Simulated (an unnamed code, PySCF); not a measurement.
Species: CH₃O, net charge 0, doublet state. SMILES: C[O]
Structure (B3LYP-D3(BJ)/def2-TZVP (unnamed code) minimum search):
```
C
O 1 1.3624
H 1 1.0992 2 113.34
H 1 1.0992 3 111.54 2 129.37
H 1 1.1083 3 106.28 4 115.42
```
Charge 0, spin multiplicity 2.

M06-2X/6-31G* (5d) beside other levels, property by property. Conventions: each state is the SCF solution reached for its charge and spin; no spin-orbit coupling; valence correlation only; atomisation electronic, to ground-state atoms; 6-31G* and kin with 6d, 5d where marked; non-relativistic; UHF or UKS for open shells; no dispersion term unless named. CBS marks a two-point X^-3 extrapolation of the correlation energy; Hartree-Fock from the larger set. [CCSD(T)-MP2]/basis is that difference in the basis named. First-principles rows: single points at B3LYP-D3(BJ) geometries (unnamed code), with unscaled harmonic terms from B3LYP/6-31G* at its own minima, enthalpies of formation by atomisation with measured atoms. Sets without +, aug- or the D of def2-TZVPD hold no diffuse functions, which anions need.

Measured values: G2/97 table in ASE (Curtiss et al.); they hold spin-orbit and core effects, anharmonicity. Coupled cluster (unnamed code) is a level with limits of its own, used here on species with T1 under 0.025 (0.045 for open shells) and stable references: RI-MP2/CBS(aug-cc-pVTZ,aug-cc-pVQZ)+[CCSD(T)-MP2]/aug-cc-pVTZ.

| property | M06-2X/6-31G* (5d) (PySCF) | PBE/def2-TZVPD (unnamed code) | PBE0/def2-TZVPD (unnamed code) | wB97X-V/def2-TZVPD (unnamed code) | to compare with |
|---|---|---|---|---|---|
| atomisation energy (kcal/mol) | 400.8 | 412.6 | 402.6 | 402.5 | 400.0 coupled cluster |
| enthalpy of formation at 298 K (kcal/mol) | 4.3 | -7.5 | 2.5 | 2.6 | 4.1 measured |
| vertical ionisation energy to the triplet (eV) | 10.68 | 10.54 | 10.70 | 10.80 | 10.96 coupled cluster |
| vertical electron affinity to the singlet (eV) | 0.31 | 1.37 | 1.17 | 1.22 | 1.44 coupled cluster |

As the rows show:
- atomisation energy: M06-2X/6-31G* (5d) lies 0.8 kcal/mol above coupled cluster.
- enthalpy of formation at 298 K: M06-2X/6-31G* (5d) lies 0.2 kcal/mol above the measured value.
- vertical ionisation energy to the triplet: M06-2X/6-31G* (5d) lies 0.28 eV below coupled cluster.
- vertical electron affinity to the singlet: M06-2X/6-31G* (5d) lies 1.13 eV below coupled cluster.

The properties are those with a value to compare with, at most eight drawn at random. No case is left out for the size of its miss. Left out are saddle points of the reference geometry, anions that the best level run finds unbound, excited spin states, species near biochemistry, cases with under five habitual levels, runs that failed or whose electronic state is in doubt, and table entries that another table contradicts.
